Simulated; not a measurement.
We consider chalcopyrite AgAlSe2, described by PBE (PAW).

Numerical settings: plane-wave cutoff 520 eV, 8×8×8 k mesh, Fermi–Dirac smearing 0.01 eV, no spin polarisation, scalar-relativistic PAW data made under PBE.

Cell (relaxed at this level):

```cif
data_Ag2Al2Se4
_chemical_formula_sum 'Al2 Ag2 Se4'
_space_group_name_H-M_alt 'P 1'
_space_group_IT_number 1
_cell_length_a 7.00700
_cell_length_b 7.00700
_cell_length_c 7.00700
_cell_angle_alpha 129.040
_cell_angle_beta 129.040
_cell_angle_gamma 74.946
loop_
_space_group_symop_operation_xyz
  'x, y, z'
loop_
_atom_site_label
_atom_site_type_symbol
_atom_site_fract_x
_atom_site_fract_y
_atom_site_fract_z
_atom_site_occupancy
Al1 Al 0.50000 0.50000 0.00000 1
Al2 Al 0.25000 0.75000 0.50000 1
Ag1 Ag 0.00000 0.00000 0.00000 1
Ag2 Ag 0.75000 0.25000 0.50000 1
Se1 Se 0.87500 0.83966 0.46466 1
Se2 Se 0.16034 0.62500 0.03534 1
Se3 Se 0.37500 0.41034 0.53534 1
Se4 Se 0.58966 0.12500 0.96466 1
```

What does this level give for the bulk modulus, band gap and pressure derivative B′ of the bulk modulus?


- bulk modulus: 52.7 GPa
- band gap: 1.10 eV
- pressure derivative B′ of the bulk modulus: 4.8

Measured, for comparison: band gap 2.55 eV (temperature not stated, no zero-point or thermal correction, direct or pseudo-direct at Γ; as tabulated in Ghosh et al. (2024), arXiv:2401.16805).

Note: the volume lies 6 % above that of the published cell; the bulk modulus comes from volumes at which shape and atoms were relaxed.

Spin–orbit coupling is not included.

The result took about 23 core-minutes (a rough figure).
